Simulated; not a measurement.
Rock-salt ScN was calculated with PBE0 (plane waves, PAW).

Numerical settings: plane-wave cutoff 460 eV, 10×10×10 k mesh, Fermi–Dirac smearing 0.01 eV, scalar-relativistic PAW data made under PBE.

A third-order Birch–Murnaghan fit to the energies gives V0 = 11.304 Å³/atom, B0 = 217 GPa, B′ = 4.1.

```
V (Å³/atom)  P (GPa)
-----------  -------
10.741         12.33
11.024          5.75
11.188          2.30
11.589           [?]
11.872           [?]
```

Estimate the withheld pressures from this fit; the answers are the runs' own values.


- 11.589, P (GPa): -5.14
- 11.872, P (GPa): -9.64

The formula P = (3/2) B0 (x^(7/3) − x^(5/3)) [1 + (3/4)(B′ − 4)(x^(2/3) − 1)] with x = V0/V meets the computed pressures within 0.03 GPa when these rounded values are put in.

Measured, for comparison: equilibrium volume per atom 11.40 Å³/atom (room temperature, no zero-point or thermal correction; as tabulated in Ekuma et al. (2012), arXiv:1206.4277). Computed (rounded) less measured: equilibrium volume per atom -0.9 %. A static lattice is as a rule a little smaller and stiffer than an uncorrected measurement, which can account for part of this.

The computed numbers hold no vibrational or temperature effects.

It cost around 16 core-minutes (rough) of CPU time.

The program is a first-principles code.
